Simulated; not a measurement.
# AlH₄+ (triplet): one geometry, many settings at scale of all distances = 1.000

Aim: run AlH₄+ (triplet) at one geometry under a spread of methods and options, and see what each costs and gives.

The runs use an electronic-structure code, Gaussian basis; the settings change from run to run.

13 further runs of the same task are left out: 12 that didn't finish, 1 set aside as unsound or not needed.

**1. The geometry**

The geometry derives from a PBE0/def2-TZVP stationary point (not a proven minimum). All distances are scaled together.

5 atoms, charge 1, spin multiplicity 3.

Atoms are counted from 1 here; the program's logs count them from 0.

Bond lengths: Al1–H2 1.663 Å, Al1–H3 1.663 Å, Al1–H4 1.663 Å, Al1–H5 1.663 Å. Angles: H2–Al1–H3 135.7°, H2–Al1–H4 64.5°, H2–Al1–H5 135.7°, H3–Al1–H4 135.7°, H3–Al1–H5 64.5°, H4–Al1–H5 135.7°.

As a file:

```xyz
5
charge 1, multiplicity 3
Al    0.00000    0.00000    0.00000
H     0.62118    1.41043    0.62592
H    -0.62495   -1.40742    0.62894
H    -0.62989    1.40352   -0.63270
H     0.63367   -1.40653   -0.62215
```

**2. CCSD(T)/6-31++G****

in.yaml

```yaml
crystal:
  periodic: [false, false, false]
  atoms:
    - {symbol: Al, position_ang: [0.000000, 0.000000, 0.000000]}
    - {symbol: H, position_ang: [0.621180, 1.410429, 0.625916]}
    - {symbol: H, position_ang: [-0.624953, -1.407416, 0.628935]}
    - {symbol: H, position_ang: [-0.629895, 1.403521, -0.632699]}
    - {symbol: H, position_ang: [0.633669, -1.406534, -0.622152]}
basis:
  gaussian: {orbitals: "6-31++G**"}
total_charge: 1
magnetization: {spin_polarized: true, initial_magnetization: 2}
hamiltonian: {xc: {name: B3LYP}}
correlation: {method: ccsd_t, electrons: outside_noble_gas}
scf: {lower_state_search: off}
output: {forces: true}
```

Command:

```sh
$ dft run in.yaml --threads 1 --pin off --events-out ev --progress --plain --max-ram 2393MiB
```

The program printed:

```text
Functional definition: B3LYP
  name "B3LYP"
  cite "Stephens, Devlin, Chabalowski & Frisch, J. Phys. Chem. 98, 11623 (1994) doi:10.1021/j100096a001"
  cite "Becke, Phys. Rev. A 38, 3098 (1988) doi:10.1103/PhysRevA.38.3098"
  cite "Lee, Yang & Parr, Phys. Rev. B 37, 785 (1988) doi:10.1103/PhysRevB.37.785"
  cite "Vosko, Wilk & Nusair, Can. J. Phys. 58, 1200 (1980) doi:10.1139/p80-159"
  parameter a0 = 0.2
  parameter ax = 0.72
  parameter ac = 0.81
  exchange = (1 - a0 - ax)*slater_x + ax*b88_x + a0*exact_x
  correlation = (1 - ac)*vwn_rpa_c + ac*lyp_c
these checks for a lower state are left out or cut short: starts, cluster_reference, orbital_swaps, neighbouring_geometries, increment
405 factors; integrals over basis functions are off by at most 1.1e-3 eV
mean field evaluation 1: about -6648.5904 eV, gradient 6.2e0 eV
mean field evaluation 2: about -6648.5890 eV, gradient 6.2e0 eV
mean field evaluation 4: about -6648.9016 eV, gradient 1.4e-1 eV
mean field evaluation 8: about -6648.9018 eV, gradient 9.9e-4 eV
mean field -6648.90183626 eV, -244.3426356949 hartree, gradient 1.0e-6 eV, S^2 2.009457; 0 other end points of the search recorded, 0 dependent functions left out
5 core orbitals not correlated: weight in the atoms' cores, before any rotation towards them, 1.000 or more for the frozen orbitals, at most 0.000 for the correlated occupied ones
reference -6632.53229626 eV, -243.7410661958 hartree; 4, 2 occupied and 38, 40 virtual orbitals, 405 factors
second order -1.82658167 eV of doubles, -0.13332214 eV of singles
cycle   1  -2.29276962 eV  change   -3.3e-1 eV  update   4.9e-2
cycle   2  -2.45234949 eV  change   -1.6e-1 eV  update   2.2e-2
cycle   3  -2.46761063 eV  change   -1.5e-2 eV  update   8.0e-3
cycle   4  -2.47031236 eV  change   -2.7e-3 eV  update   2.4e-3
cycle   5  -2.47024846 eV  change    6.4e-5 eV  update   7.4e-4
cycle   6  -2.47032317 eV  change   -7.5e-5 eV  update   2.4e-4
cycle   7  -2.47040318 eV  change   -8.0e-5 eV  update   9.3e-5
cycle   8  -2.47038074 eV  change    2.2e-5 eV  update   3.2e-5
cycle   9  -2.47037373 eV  change    7.0e-6 eV  update   9.4e-6
cycle  10  -2.47037557 eV  change   -1.8e-6 eV  update   2.4e-6
cycle  11  -2.47037585 eV  change   -2.8e-7 eV  update   6.6e-7
perturbative correction -0.04539667 eV, -0.0016682967 hartree
the calculation of the forces begins
mean field evaluation 16: about -6632.5323 eV, gradient 8.0e0 eV
Total energy: -6635.04806878 eV, -243.8335191305 hartree
Atom 0 at     0.000000     0.000000     0.000000 Å, force     0.000000    -0.000001    -0.000000 eV/Å
Atom 1 at     0.621180     1.410429     0.625916 Å, force     0.049055    -0.044416     0.049319 eV/Å
Atom 2 at    -0.624953    -1.407416     0.628935 Å, force    -0.049350     0.044652     0.048809 eV/Å
Atom 3 at    -0.629895     1.403521    -0.632699 Å, force    -0.048778    -0.044956    -0.049103 eV/Å
Atom 4 at     0.633669    -1.406534    -0.622152 Å, force     0.049073     0.044721    -0.049024 eV/Å
Dipole moment:    -0.000000    -0.000000     0.000000 e Å
Checks for a lower state left out: starts, cluster_reference, orbital_swaps, neighbouring_geometries, increment
```

Run time: 3.3 s. Hardware: 1 thread of Arm Neoverse V2, shared host.

From the report: ⟨S²⟩ of the determinant 2.009 (pure triplet: 2.00); correlation -2.5158 eV; T1 0.013; largest double amplitude 0.05. The orbitals are Kohn-Sham ones, so correlation energy and T1 don't compare with those on Hartree-Fock orbitals.

**3. CASSCF(4,10)/cc-pVDZ**

in.yaml

```yaml
crystal:
  periodic: [false, false, false]
  atoms:
    - {symbol: Al, position_ang: [0.000000, 0.000000, 0.000000]}
    - {symbol: H, position_ang: [0.621180, 1.410429, 0.625916]}
    - {symbol: H, position_ang: [-0.624953, -1.407416, 0.628935]}
    - {symbol: H, position_ang: [-0.629895, 1.403521, -0.632699]}
    - {symbol: H, position_ang: [0.633669, -1.406534, -0.622152]}
basis:
  gaussian: {orbitals: cc-pVDZ, fitting: {mean_field: def2-universal-jkfit}}
total_charge: 1
magnetization: {spin_polarized: false, initial_magnetization: 2}
hamiltonian: {pseudopotentials: {relativity: none}}
correlation: {active_space: {window: {electrons: 4, orbitals: 10}}}
```

The command is unchanged.

The program printed:

```text
Functional definition: HF
  name "HF"
  cite "Fock, Z. Phys. 61, 126 (1930) doi:10.1007/BF01340294"
  parent pbe
  exchange = exact_x
  correlation = 0
200 factors; integrals over basis functions are off by at most 4.1e-1 eV
mean field evaluation 1: about -6632.3789 eV, gradient 7.4e0 eV
mean field evaluation 2: about -6632.8254 eV, gradient 1.7e0 eV
mean field evaluation 4: about -6632.8454 eV, gradient 1.6e-1 eV
mean field -6632.84556796 eV, -243.7525787183 hartree, gradient 8.7e-7 eV, S^2 2.000000; 0 other end points of the search recorded, 0 dependent functions left out
reference -6632.84556796 eV, -243.7525787183 hartree; 9, 7 occupied and 29, 31 virtual orbitals, 200 factors
state -6634.10755766 eV, -243.7989559843 hartree
Total energy: -6634.10755766 eV, -243.7989559843 hartree
```

It took 10 s on 1 thread of Arm Neoverse V2, shared host.

From the report: 2,025 determinants; active occupations 1.95, 1.00, 0.99, 0.02, 0.01, 0.01, 0.01, 0.00, 0.00, 0.00.

**4. CCSD/6-31G***

in.yaml, as its differences from that of step 3:

```diff
@@ -9,6 +9,7 @@
 basis:
-  gaussian: {orbitals: cc-pVDZ, fitting: {mean_field: def2-universal-jkfit}}
+  gaussian: {orbitals: "6-31G*"}
 total_charge: 1
 magnetization: {spin_polarized: false, initial_magnetization: 2}
-hamiltonian: {pseudopotentials: {relativity: none}}
-correlation: {active_space: {window: {electrons: 4, orbitals: 10}}}
+hamiltonian: {xc: {name: PBE0}}
+correlation: {method: ccsd, electrons: outside_noble_gas, diis_vectors: 12}
+scf: {lower_state_search: off}
```

Same command.

The program printed:

```text
Functional definition: PBE0
  name "PBE0"
  cite "Adamo & Barone, J. Chem. Phys. 110, 6158 (1999) doi:10.1063/1.478522"
  cite "Perdew, Burke & Ernzerhof, Phys. Rev. Lett. 77, 3865 (1996) doi:10.1103/PhysRevLett.77.3865"
  parent pbe
  parameter a = 0.25
  parameter kappa = 0.804
  parameter beta = 0.06672455060314922
  exchange = (1 - a)*pbe_x(kappa = kappa, mu = beta*pi^2/3) + a*exact_x
  correlation = pbe_c(beta = beta)
these checks for a lower state are left out or cut short: stability, starts, cluster_reference, orbital_swaps, neighbouring_geometries, increment
293 factors; integrals over basis functions are off by at most 5.6e-4 eV
mean field evaluation 1: about -6644.5620 eV, gradient 3.0e0 eV
mean field evaluation 2: about -6644.5607 eV, gradient 3.0e0 eV
mean field evaluation 4: about -6644.6044 eV, gradient 1.0e-1 eV
mean field evaluation 8: about -6644.6044 eV, gradient 4.7e-5 eV
mean field -6644.60444884 eV, -244.1847096201 hartree, gradient 1.7e-7 eV, S^2 2.000000; 0 other end points of the search recorded, 0 dependent functions left out
5 core orbitals not correlated: weight in the atoms' cores, before any rotation towards them, 1.000 or more for the frozen orbitals, at most 0.000 for the correlated occupied ones
reference -6632.19899116 eV, -243.7288174592 hartree; 4, 2 occupied and 18, 20 virtual orbitals, 293 factors
second order -1.47433347 eV of doubles, -0.21277349 eV of singles
cycle   1  -2.06213167 eV  change   -3.7e-1 eV  update   5.5e-2
cycle   2  -2.24230842 eV  change   -1.8e-1 eV  update   2.4e-2
cycle   3  -2.25320544 eV  change   -1.1e-2 eV  update   7.3e-3
cycle   4  -2.25699142 eV  change   -3.8e-3 eV  update   2.6e-3
cycle   5  -2.25687320 eV  change    1.2e-4 eV  update   7.0e-4
cycle   6  -2.25699996 eV  change   -1.3e-4 eV  update   2.2e-4
cycle   7  -2.25709319 eV  change   -9.3e-5 eV  update   8.5e-5
cycle   8  -2.25704926 eV  change    4.4e-5 eV  update   2.5e-5
cycle   9  -2.25704892 eV  change    3.4e-7 eV  update   7.7e-6
cycle  10  -2.25705115 eV  change   -2.2e-6 eV  update   2.1e-6
Total energy: -6634.45604231 eV, -243.8117625592 hartree
Checks for a lower state left out: stability, starts, cluster_reference, orbital_swaps, neighbouring_geometries, increment
```

It took 0.54 s on 1 thread of Arm Neoverse V2, shared host.

From the report: correlation -2.2571 eV; T1 0.027; largest double amplitude 0.06. The orbitals are Kohn-Sham ones, so correlation energy and T1 don't compare with those on Hartree-Fock orbitals.

**5. CCSD(T) on UHF/cc-pVDZ**

in.yaml

```yaml
crystal:
  periodic: [false, false, false]
  atoms:
    - {symbol: Al, position_ang: [0.000000, 0.000000, 0.000000]}
    - {symbol: H, position_ang: [0.621180, 1.410429, 0.625916]}
    - {symbol: H, position_ang: [-0.624953, -1.407416, 0.628935]}
    - {symbol: H, position_ang: [-0.629895, 1.403521, -0.632699]}
    - {symbol: H, position_ang: [0.633669, -1.406534, -0.622152]}
basis:
  gaussian: {orbitals: cc-pVDZ}
total_charge: 1
magnetization: {spin_polarized: true, initial_magnetization: 2}
correlation: {method: ccsd_t, electrons: valence}
accuracy: high
output: {forces: true}
```

Launched as before.

The program printed:

```text
Functional definition: HF
  name "HF"
  cite "Fock, Z. Phys. 61, 126 (1930) doi:10.1007/BF01340294"
  parent pbe
  exchange = exact_x
  correlation = 0
813 factors; integrals over basis functions are off by at most 2.8e-9 eV
mean field evaluation 1: about -6632.4845 eV, gradient 7.2e0 eV
mean field evaluation 2: about -6632.4877 eV, gradient 7.2e0 eV
mean field evaluation 4: about -6633.1871 eV, gradient 6.7e-1 eV
mean field evaluation 8: about -6633.1982 eV, gradient 1.6e-3 eV
mean field evaluation 16: about -6633.1936 eV, gradient 2.2e-1 eV
mean field -6633.19819301 eV, -243.7655374499 hartree, gradient 6.5e-9 eV, S^2 2.041493; 0 other end points of the search recorded, 0 dependent functions left out
5 core orbitals not correlated: weight in the atoms' cores, before any rotation towards them, 1.000 or more for the frozen orbitals, at most 0.000 for the correlated occupied ones
reference -6633.19819301 eV, -243.7655374499 hartree; 4, 2 occupied and 29, 31 virtual orbitals, 813 factors
second order -1.76320462 eV of doubles, -0.00000000 eV of singles
cycle   1  -2.20550603 eV  change   -4.4e-1 eV  update   6.0e-2
cycle   2  -2.45403097 eV  change   -2.5e-1 eV  update   3.0e-2
cycle   3  -2.47726970 eV  change   -2.3e-2 eV  update   1.1e-2
cycle   4  -2.48247376 eV  change   -5.2e-3 eV  update   2.5e-3
cycle   5  -2.48129967 eV  change    1.2e-3 eV  update   5.9e-4
cycle   6  -2.48138892 eV  change   -8.9e-5 eV  update   2.4e-4
cycle   7  -2.48160658 eV  change   -2.2e-4 eV  update   9.3e-5
cycle   8  -2.48151405 eV  change    9.3e-5 eV  update   2.9e-5
cycle   9  -2.48153492 eV  change   -2.1e-5 eV  update   9.2e-6
cycle  10  -2.48153473 eV  change    1.9e-7 eV  update   2.6e-6
cycle  11  -2.48153516 eV  change   -4.3e-7 eV  update   6.6e-7
cycle  12  -2.48153491 eV  change    2.5e-7 eV  update   1.8e-7
cycle  13  -2.48153500 eV  change   -9.1e-8 eV  update   6.6e-8
cycle  14  -2.48153502 eV  change   -2.0e-8 eV  update   3.0e-8
cycle  15  -2.48153501 eV  change    1.1e-8 eV  update   1.9e-8
cycle  16  -2.48153508 eV  change   -7.0e-8 eV  update   6.7e-8
cycle  17  -2.48153512 eV  change   -4.4e-8 eV  update   2.5e-8
cycle  18  -2.48153513 eV  change   -1.0e-8 eV  update   6.9e-9
cycle  19  -2.48153513 eV  change   -3.3e-9 eV  update   2.7e-9
cycle  20  -2.48153513 eV  change  -6.8e-10 eV  update   1.1e-9
cycle  21  -2.48153513 eV  change  -2.2e-11 eV  update  3.8e-10
perturbative correction -0.04258406 eV, -0.0015649353 hartree
the calculation of the forces begins
Total energy: -6635.72231220 eV, -243.8582971193 hartree
Atom 0 at     0.000000     0.000000     0.000000 Å, force     0.000000    -0.000001     0.000000 eV/Å
Atom 1 at     0.621180     1.410429     0.625916 Å, force     0.054724     0.080934     0.055110 eV/Å
Atom 2 at    -0.624953    -1.407416     0.628935 Å, force    -0.055055    -0.080668     0.055168 eV/Å
Atom 3 at    -0.629895     1.403521    -0.632699 Å, force    -0.055223     0.080326    -0.055499 eV/Å
Atom 4 at     0.633669    -1.406534    -0.622152 Å, force     0.055555    -0.080591    -0.054779 eV/Å
Dipole moment:     0.000000    -0.000000     0.000000 e Å
```

It took 2.7 s on 1 thread of Arm Neoverse V2, shared host.

From the report: ⟨S²⟩ of the determinant 2.041 (pure triplet: 2.00); correlation -2.5241 eV; T1 0.021; largest double amplitude 0.05.

**6. CCSD/cc-pVDZ**

in.yaml, as its differences from that of step 5:

```diff
@@ -11,5 +11,5 @@
 total_charge: 1
-magnetization: {spin_polarized: true, initial_magnetization: 2}
-correlation: {method: ccsd_t, electrons: valence}
-accuracy: high
+magnetization: {spin_polarized: false, initial_magnetization: 2}
+hamiltonian: {xc: {name: r2SCAN}}
+correlation: {method: ccsd, electrons: valence}
 output: {forces: true}
```

Launched as before.

The program printed:

```text
Functional definition: r2SCAN
  name "r2SCAN"
  cite "Furness, Kaplan, Ning, Perdew & Sun, J. Phys. Chem. Lett. 11, 8208 (2020) doi:10.1021/acs.jpclett.0c02405"
  cite "Furness, Kaplan, Ning, Perdew & Sun, J. Phys. Chem. Lett. 11, 9248 (2020) doi:10.1021/acs.jpclett.0c03077"
  parent r2scan
  parameter k0 = 0.174
  parameter k1 = 0.065
  parameter a1 = 4.9479
  exchange = r2scan_x(k0 = k0, k1 = k1, a1 = a1)
  correlation = r2scan_c
352 factors; integrals over basis functions are off by at most 1.2e-3 eV
mean field evaluation 1: about -6647.4349 eV, gradient 5.9e0 eV
mean field evaluation 2: about -6647.4312 eV, gradient 5.9e0 eV
mean field evaluation 4: about -6647.6038 eV, gradient 1.9e-1 eV
mean field evaluation 8: about -6647.6039 eV, gradient 1.3e-3 eV
mean field -6647.60389426 eV, -244.2949372062 hartree, gradient 1.2e-6 eV, S^2 2.000000; 0 other end points of the search recorded, 0 dependent functions left out
mean field evaluation 16: about -6632.4883 eV, gradient 7.2e0 eV
5 core orbitals not correlated: weight in the atoms' cores, before any rotation towards them, 1.000 or more for the frozen orbitals, at most 0.000 for the correlated occupied ones
reference -6632.71267196 eV, -243.7476948803 hartree; 4, 2 occupied and 29, 31 virtual orbitals, 352 factors
second order -2.02405673 eV of doubles, -0.26156815 eV of singles
cycle   1  -2.73592047 eV  change   -4.4e-1 eV  update   5.4e-2
cycle   2  -2.91470223 eV  change   -1.8e-1 eV  update   2.1e-2
cycle   3  -2.92421740 eV  change   -9.5e-3 eV  update   6.5e-3
cycle   4  -2.92628894 eV  change   -2.1e-3 eV  update   2.3e-3
cycle   5  -2.92613404 eV  change    1.5e-4 eV  update   7.9e-4
cycle   6  -2.92626700 eV  change   -1.3e-4 eV  update   2.1e-4
cycle   7  -2.92636193 eV  change   -9.5e-5 eV  update   6.9e-5
cycle   8  -2.92633882 eV  change    2.3e-5 eV  update   2.4e-5
cycle   9  -2.92633287 eV  change    6.0e-6 eV  update   8.0e-6
cycle  10  -2.92633453 eV  change   -1.7e-6 eV  update   2.1e-6
cycle  11  -2.92633458 eV  change   -4.6e-8 eV  update   6.2e-7
the calculation of the forces begins
Total energy: -6635.63900653 eV, -243.8552356925 hartree
Atom 0 at     0.000000     0.000000     0.000000 Å, force     0.000000    -0.000001     0.000000 eV/Å
Atom 1 at     0.621180     1.410429     0.625916 Å, force     0.048792     0.071606     0.049136 eV/Å
Atom 2 at    -0.624953    -1.407416     0.628935 Å, force    -0.049087    -0.071370     0.049185 eV/Å
Atom 3 at    -0.629895     1.403521    -0.632699 Å, force    -0.049234     0.071065    -0.049480 eV/Å
Atom 4 at     0.633669    -1.406534    -0.622152 Å, force     0.049529    -0.071301    -0.048841 eV/Å
Dipole moment:    -0.000000    -0.000000    -0.000000 e Å
```

Wall time 3.5 s (1 thread of Arm Neoverse V2, shared host).

From the report: correlation -2.9263 eV; T1 0.029; largest double amplitude 0.05. The orbitals are Kohn-Sham ones, so correlation energy and T1 don't compare with those on Hartree-Fock orbitals.

**7. CCSD(T)/def2-SVPD**

in.yaml, as its differences from that of step 6:

```diff
@@ -9,7 +9,8 @@
 basis:
-  gaussian: {orbitals: cc-pVDZ}
+  gaussian: {orbitals: def2-SVPD}
 total_charge: 1
 magnetization: {spin_polarized: false, initial_magnetization: 2}
-hamiltonian: {xc: {name: r2SCAN}}
-correlation: {method: ccsd, electrons: valence}
+hamiltonian: {xc: {name: PBE}}
+correlation: {method: ccsd_t, electrons: all, diis_vectors: 2}
+scf: {lower_state_search: light}
 output: {forces: true}
```

Same command.

The program printed:

```text
Functional definition: PBE
  name "PBE"
  cite "Perdew, Burke & Ernzerhof, Phys. Rev. Lett. 77, 3865 (1996) doi:10.1103/PhysRevLett.77.3865"
  parent pbe
  parameter kappa = 0.804
  parameter beta = 0.06672455060314922
  exchange = pbe_x(kappa = kappa, mu = beta*pi^2/3)
  correlation = pbe_c(beta = beta)
528 factors; integrals over basis functions are off by at most 1.4e-3 eV
mean field evaluation 1: about -6642.0543 eV, gradient 8.5e0 eV
mean field evaluation 2: about -6642.0531 eV, gradient 8.5e0 eV
mean field evaluation 4: about -6642.4627 eV, gradient 4.7e-1 eV
mean field evaluation 8: about -6642.4636 eV, gradient 2.6e-4 eV
mean field -6642.46362832 eV, -244.1060359172 hartree, gradient 4.3e-6 eV, S^2 2.000000; 0 other end points of the search recorded, 0 dependent functions left out
mean field evaluation 16: about -6631.1139 eV, gradient 2.7e0 eV
reference -6630.58886817 eV, -243.6696465308 hartree; 9, 7 occupied and 47, 49 virtual orbitals, 528 factors
second order -2.47778324 eV of doubles, -0.40572341 eV of singles
cycle   1  -3.29861780 eV  change   -4.1e-1 eV  update   5.5e-2
cycle   2  -3.47882766 eV  change   -1.8e-1 eV  update   2.1e-2
cycle   3  -3.48577974 eV  change   -7.0e-3 eV  update   5.8e-3
cycle   4  -3.48865916 eV  change   -2.9e-3 eV  update   2.4e-3
cycle   5  -3.48805167 eV  change    6.1e-4 eV  update   9.0e-4
cycle   6  -3.48838034 eV  change   -3.3e-4 eV  update   3.1e-4
cycle   7  -3.48829747 eV  change    8.3e-5 eV  update   1.1e-4
cycle   8  -3.48829859 eV  change   -1.1e-6 eV  update   4.6e-5
cycle   9  -3.48827814 eV  change    2.0e-5 eV  update   2.2e-5
cycle  10  -3.48827261 eV  change    5.5e-6 eV  update   1.0e-5
cycle  11  -3.48826783 eV  change    4.8e-6 eV  update   5.2e-6
cycle  12  -3.48826650 eV  change    1.3e-6 eV  update   2.6e-6
cycle  13  -3.48826589 eV  change    6.1e-7 eV  update   1.2e-6
perturbative correction -0.07224560 eV, -0.0026549767 hartree
the calculation of the forces begins
Total energy: -6634.14937966 eV, -243.8004929145 hartree
Atom 0 at     0.000000     0.000000     0.000000 Å, force     0.000000    -0.000001     0.000000 eV/Å
Atom 1 at     0.621180     1.410429     0.625916 Å, force    -0.004929    -0.025458    -0.004977 eV/Å
Atom 2 at    -0.624953    -1.407416     0.628935 Å, force     0.004960     0.025434    -0.005070 eV/Å
Atom 3 at    -0.629895     1.403521    -0.632699 Å, force     0.005087    -0.025403     0.005099 eV/Å
Atom 4 at     0.633669    -1.406534    -0.622152 Å, force    -0.005117     0.025427     0.004947 eV/Å
Dipole moment:    -0.000000    -0.000000     0.000000 e Å
```

Run time: 16 s. Hardware: 1 thread of Arm Neoverse V2, shared host; peak memory 0.29 GiB.

From the report: correlation -3.5605 eV; T1 0.022; largest double amplitude 0.04. The orbitals are Kohn-Sham ones, so correlation energy and T1 don't compare with those on Hartree-Fock orbitals.

**8. The runs in one table**

Where basis and cores are those of an earlier FCI/cc-pVDZ run (-6635.7431 eV), and the state is the same kind, the miss against it is given.

```
                                level         correlated  functions  energy (eV)  from FCI (meV)    time
CCSD(T)/6-31++G** (on B3LYP orbitals)  outside noble gas         47   -6635.0481                   3.3 s
                 CASSCF(4,10)/cc-pVDZ                            38   -6634.1076                    10 s
       CCSD/6-31G* (on PBE0 orbitals)  outside noble gas         27   -6634.4560                  0.54 s
               CCSD(T) on UHF/cc-pVDZ            valence         38   -6635.7223            20.8   2.7 s
    CCSD/cc-pVDZ (on r2SCAN orbitals)            valence         38   -6635.6390           104.1   3.5 s
  CCSD(T)/def2-SVPD (on PBE orbitals)                all         56   -6634.1494                    16 s
```

**9. Summary of results**

| quantity | value |
| --- | --- |
| runs | 6 |
| quickest | CCSD/6-31G* (on PBE0 orbitals), 0.54 s |
| slowest | CCSD(T)/def2-SVPD (on PBE orbitals), 16 s |

In words: Total energies in different bases, with other cores or another treatment of relativity can't be set against each other. CCSD(T)/def2-SVPD (on PBE orbitals) took 29 times as long as CCSD/6-31G* (on PBE0 orbitals); the jobs differ in more than the method. Among the correlated runs with a miss given, it spans +21 to +104 meV. Cores frozen from Kohn-Sham orbitals shift the total energy.
